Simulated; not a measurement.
# O₂+ (quartet): one geometry, many settings at distance O1–O2 = 3.673 Å

What do other methods and options give for O₂+ (quartet) at this geometry, and how long do they take?

The runs use an electronic-structure code, Gaussian basis; the settings change from run to run.

25 further runs of the same task are left out: 1 for a known fault of the program, 20 that didn't finish, 4 set aside as unsound or not needed. Runs told in other sessions of the task aren't counted.

### Step 1. What is computed

The geometry derives from a PBE0/def2-TZVP stationary point (not a proven minimum). One bond is set to the value named and the two fragments are kept rigid.

2 atoms, charge 1, spin multiplicity 4.

Atoms are counted from 1 here; the program's logs count them from 0.

No contacts short enough for the rule that draws bonds.

### Step 2. CISD/STO-3G

Contents of in.yaml:

```yaml
crystal:
  periodic: [false, false, false]
  atoms:
    - {symbol: O, position_ang: [0.000000, 0.000000, 0.000000]}
    - {symbol: O, position_ang: [0.000000, 0.000000, 3.673000]}
basis:
  gaussian: {orbitals: STO-3G}
total_charge: 1
magnetization: {spin_polarized: false, initial_magnetization: 3}
correlation: {active_space: {ras: {orbitals: [6, 3, 1], electrons: 15, max_holes: 2, max_particles: 2}, fixed_orbitals: true}}
output: {forces: true}
```

On the command line:

```sh
$ dft run in.yaml --threads 1 --pin off --events-out ev --progress --plain --max-ram 2393MiB
```

What it wrote:

```text
Functional definition: HF
  name "HF"
  cite "Fock, Z. Phys. 61, 126 (1930) doi:10.1007/BF01340294"
  parent pbe
  exchange = exact_x
  correlation = 0
126 factors; integrals over basis functions are off by at most 2.2e-6 eV
mean field evaluation 1: about -4001.6949 eV, gradient 6.6e-12 eV
mean field evaluation 2: about -4001.6949 eV, gradient 6.6e-12 eV
mean field evaluation 4: about -4001.6949 eV, gradient 0.0e0 eV
mean field evaluation 8: about -4001.6434 eV, gradient 7.0e-4 eV
mean field evaluation 16: about -4001.6929 eV, gradient 2.0e-2 eV
mean field evaluation 32: about -4001.9728 eV, gradient 2.7e-6 eV
mean field evaluation 64: about -4001.6432 eV, gradient 2.5e-2 eV
mean field evaluation 96: about -4002.9902 eV, gradient 1.6e-1 eV
mean field evaluation 128: about -4001.9541 eV, gradient 2.3e-1 eV
mean field evaluation 160: about -4002.9905 eV, gradient 3.7e-2 eV
mean field evaluation 192: about -4002.9905 eV, gradient 5.8e-7 eV
mean field -4002.99048859 eV, -147.1071871313 hartree, gradient 5.8e-7 eV, S^2 3.750000; 30 other end points of the search recorded, 0 dependent functions left out
reference -4002.99048859 eV, -147.1071871313 hartree; 9, 6 occupied and 1, 4 virtual orbitals, 126 factors
state -4006.87571119 eV, -147.2499664282 hartree
the calculation of the forces begins
Total energy: -4006.87571119 eV, -147.2499664282 hartree
Atom 0 at     0.000000     0.000000     0.000000 Å, force    -0.000000    -0.000000     0.087117 eV/Å
Atom 1 at     0.000000     0.000000     3.673000 Å, force     0.000000     0.000000    -0.087117 eV/Å
Dipole moment:    -0.000000     0.000000     0.004302 e Å
```

Wall time 0.21 s (1 thread of Arm Neoverse V2, shared host).

From the report: 144 determinants.

### Step 3. BCCD(T) on ROHF/6-31G

Contents of in.yaml:

```yaml
crystal:
  periodic: [false, false, false]
  atoms:
    - {symbol: O, position_ang: [0.000000, 0.000000, 0.000000]}
    - {symbol: O, position_ang: [0.000000, 0.000000, 3.673000]}
basis:
  gaussian: {orbitals: 6-31G}
total_charge: 1
magnetization: {spin_polarized: false, initial_magnetization: 3}
correlation: {method: bccd_t, electrons: outside_noble_gas, diis_vectors: 4}
```

Launched as before.

What it wrote (excerpt; [...] marks lines left out):

```text
Functional definition: HF
  name "HF"
  cite "Fock, Z. Phys. 61, 126 (1930) doi:10.1007/BF01340294"
  parent pbe
[...]
150 factors; integrals over basis functions are off by at most 2.5e-4 eV
[...]
mean field -4054.35965253 eV, -148.9949690868 hartree, gradient 7.0e-7 eV, S^2 3.750000; 40 other end points of the search recorded, 0 dependent functions left out
[...]
determinant -4054.35965253 eV, -148.9949690868 hartree, with singles and doubles -4057.67036227 eV, -149.1166354257 hartree
determinant -4054.17265401 eV, -148.9880970178 hartree, with singles and doubles -4057.57741873 eV, -149.1132198134 hartree
determinant -4052.74623183 eV, -148.9356769696 hartree, with singles and doubles -4055.87573884 eV, -149.0506842311 hartree
determinant -4052.71568775 eV, -148.9345544956 hartree, with singles and doubles -4055.83312777 eV, -149.0491183033 hartree
[...]
determinant -4054.35965253 eV, -148.9949690868 hartree, with singles and doubles -4057.72843284 eV, -149.1187694796 hartree
determinant -4054.17265401 eV, -148.9880970178 hartree, with singles and doubles -4057.58249766 eV, -149.1134064610 hartree
unrestricted determinant -4056.69614940 eV, -149.0808337631 hartree, S^2 4.7551
2 core orbitals not correlated: weight in the atoms' cores, before any rotation towards them, 1.000 or more for the frozen orbitals, at most 0.000 for the correlated occupied ones
reference -4054.35965253 eV, -148.9949690868 hartree; 7, 4 occupied and 9, 12 virtual orbitals, 150 factors
second order -2.41630891 eV of doubles, -0.08586602 eV of singles
cycle   1  -3.36862271 eV  change    1.6e-4 eV  update   2.1e-3
[...]
cycle  13  -3.36733440 eV  change   -1.9e-6 eV  update   5.4e-6
perturbative correction -0.14756406 eV, -0.0054228791 hartree
WARN: in the space of 9 natural orbitals, full CI finds another state of this spin 2.236 eV below this run's state, or below the method's energy where it doesn't find this run's state
Total energy: -4057.87455099 eV, -149.1241392226 hartree
```

It took 2.5 s on 1 thread of Arm Neoverse V2, shared host.

From the report: correlation -3.5149 eV; largest double amplitude 0.36. The report marks this result as in doubt.

### Step 4. MRCISD+Q(7,6)/6-31G

in.yaml, as its differences from that of step 3:

```diff
@@ -9,2 +9,2 @@
 magnetization: {spin_polarized: false, initial_magnetization: 3}
-correlation: {method: bccd_t, electrons: outside_noble_gas, diis_vectors: 4}
+correlation: {method: fic_mrcisd_q, electrons: outside_noble_gas, active_space: {window: {electrons: 7, orbitals: 6}, states: [{multiplicity: 4, weights: [0.5, 1]}], root: 1}}
```

The command is unchanged.

What it wrote (excerpt; [...] marks lines left out):

```text
Functional definition: HF
  name "HF"
  cite "Fock, Z. Phys. 61, 126 (1930) doi:10.1007/BF01340294"
  parent pbe
[...]
238 factors; integrals over basis functions are off by at most 2.3e-8 eV
[...]
mean field -4054.35968544 eV, -148.9949702962 hartree, gradient 7.0e-7 eV, S^2 3.750000; 36 other end points of the search recorded, 0 dependent functions left out
reference -4051.80693128 eV, -148.9011583113 hartree; 9, 6 occupied and 9, 12 virtual orbitals, 238 factors
state -4057.65543198 eV, -149.1160867476 hartree
state -4057.58543152 eV, -149.1135142781 hartree
contracted CI cycle   1: correlation 0.00000000 eV, 0.0000000000 hartree, residual 1.47e1 eV
contracted CI cycle   2: correlation -2.42779240 eV, -0.0892197249 hartree, residual 1.93e0 eV
contracted CI cycle   3: correlation -2.47735825 eV, -0.0910412364 hartree, residual 3.01e-1 eV
contracted CI cycle   4: correlation -2.47884431 eV, -0.0910958480 hartree, residual 6.27e-2 eV
[...]
contracted CI cycle   3: correlation -3.56268430 eV, -0.1309262333 hartree, residual 4.79e-1 eV
contracted CI cycle   4: correlation -3.56585345 eV, -0.1310426974 hartree, residual 8.93e-2 eV
contracted CI cycle   5: correlation -3.56597399 eV, -0.1310471269 hartree, residual 1.69e-2 eV
contracted CI cycle   6: correlation -3.56597767 eV, -0.1310472622 hartree, residual 4.10e-3 eV
contracted CI cycle   7: correlation -3.56597786 eV, -0.1310472694 hartree, residual 1.08e-3 eV
contracted CI cycle   8: correlation -3.56597788 eV, -0.1310472701 hartree, residual 3.82e-4 eV
state -4056.40271666 eV, -149.0700503086 hartree; corrected -4060.15245704 eV, -149.2078507261 hartree
state -4056.51814925 eV, -149.0742923781 hartree; corrected -4060.30783877 eV, -149.2135608993 hartree
state -4056.40271666 eV, -149.0700503086 hartree; corrected -4060.15245704 eV, -149.2078507261 hartree
WARN: the results are in doubt because another end's mean lies 1.168 eV lower, and its corrected mean 0.062 eV higher
Total energy: -4060.15245704 eV, -149.2078507261 hartree
In doubt: another end's mean lies 1.168 eV lower, and its corrected mean 0.062 eV higher
```

Run time: 2.2 s. Hardware: 1 thread of Arm Neoverse V2, shared host.

From the report: 11 determinants; active occupations (of the averaged states) 1.60, 1.40, 1.00, 1.00, 1.00, 1.00. Mind the lines of doubt at the end of the log.

### Step 5. CCSDT on UHF/6-31G

Contents of in.yaml:

```yaml
crystal:
  periodic: [false, false, false]
  atoms:
    - {symbol: O, position_ang: [0.000000, 0.000000, 0.000000]}
    - {symbol: O, position_ang: [0.000000, 0.000000, 3.673000]}
basis:
  gaussian: {orbitals: 6-31G}
total_charge: 1
magnetization: {spin_polarized: true, initial_magnetization: 3}
correlation: {method: ccsdt, electrons: outside_noble_gas}
scf: {lower_state_search: off}
```

Same command.

What it wrote (excerpt; [...] marks lines left out):

```text
Functional definition: HF
  name "HF"
  cite "Fock, Z. Phys. 61, 126 (1930) doi:10.1007/BF01340294"
  parent pbe
[...]
238 factors; integrals over basis functions are off by at most 2.3e-8 eV
[...]
mean field -4056.69618178 eV, -149.0808349529 hartree, gradient 1.3e-6 eV, S^2 4.755095; 0 other end points of the search recorded, 0 dependent functions left out
2 core orbitals not correlated: weight in the atoms' cores, before any rotation towards them, 1.000 or more for the frozen orbitals, at most 0.000 for the correlated occupied ones
reference -4056.69618178 eV, -149.0808349529 hartree; 7, 4 occupied and 9, 12 virtual orbitals, 238 factors
second order -2.02206077 eV of doubles, -0.00000000 eV of singles
cycle   1  -2.32534614 eV  change   -3.0e-1 eV  update   4.0e-2
[...]
cycle 240  -3.58769685 eV  change   -3.3e-7 eV  update   1.0e-6
WARN: these amplitudes may be one of several solutions (largest doubles amplitude 1.18, level shift 0.00 eV)
Total energy: -4060.28387862 eV, -149.2126803801 hartree
Checks for a lower state left out: stability, starts, cluster_reference, orbital_swaps, neighbouring_geometries, increment
```

It took 6.5 s on 1 thread of Arm Neoverse V2, shared host.

From the report: ⟨S²⟩ of the determinant 4.755 (pure quartet: 3.75); correlation -3.5877 eV; T1 0.118; largest double amplitude 1.18. The determinant of CCSDT (⟨S²⟩ 4.76) is far from a pure spin state, so its energy mixes those of several spin states; high orders of coupled cluster remove much of that, low ones don't. The report flags that the cluster equations may have other roots.

### Step 6. CCSD(T)/6-31++G**

Contents of in.yaml:

```yaml
crystal:
  periodic: [false, false, false]
  atoms:
    - {symbol: O, position_ang: [0.000000, 0.000000, 0.000000]}
    - {symbol: O, position_ang: [0.000000, 0.000000, 3.673000]}
basis:
  gaussian: {orbitals: "6-31++G**"}
total_charge: 1
magnetization: {spin_polarized: false, initial_magnetization: 3}
hamiltonian: {xc: {name: PBE0}}
correlation: {method: ccsd_t, electrons: valence, diis_vectors: 1}
```

The command is unchanged.

What it wrote (excerpt; [...] marks lines left out):

```text
Functional definition: PBE0
  name "PBE0"
  cite "Adamo & Barone, J. Chem. Phys. 110, 6158 (1999) doi:10.1063/1.478522"
  cite "Perdew, Burke & Ernzerhof, Phys. Rev. Lett. 77, 3865 (1996) doi:10.1103/PhysRevLett.77.3865"
  parent pbe
[...]
330 factors; integrals over basis functions are off by at most 7.9e-4 eV
[...]
mean field -4065.38420634 eV, -149.4001139667 hartree, gradient 2.5e-6 eV, S^2 3.750000; 8 other end points of the search recorded, 0 dependent functions left out
[...]
unrestricted determinant -4057.13941811 eV, -149.0971235878 hartree, S^2 4.7620
2 core orbitals not correlated: weight in the atoms' cores, before any rotation towards them, 1.000 or more for the frozen orbitals, at most 0.000 for the correlated occupied ones
reference -4051.38311777 eV, -148.8855834520 hartree; 7, 4 occupied and 29, 32 virtual orbitals, 330 factors
second order -8.96840811 eV of doubles, -1.84729974 eV of singles
cycle   1  -7.44917419 eV  change   -6.9e-1 eV  update   1.3e-1
[...]
cycle 219  -11.26387941 eV  change   -3.3e-6 eV  update   1.2e-6
perturbative correction -2.49858287 eV, -0.0918212270 hartree
WARN: the results are in doubt because among natural orbitals the method converges to other amplitudes
Total energy: -4065.14558006 eV, -149.3913446125 hartree
In doubt: among natural orbitals the method converges to other amplitudes
```

Run time: 7 s. Hardware: 1 thread of Arm Neoverse V2, shared host.

From the report: correlation -13.7625 eV; T1 0.379; largest double amplitude 0.97. The orbitals are Kohn-Sham ones, so correlation energy and T1 don't compare with those on Hartree-Fock orbitals. Mind the lines of doubt at the end of the log.

[end of part 1 of 2]
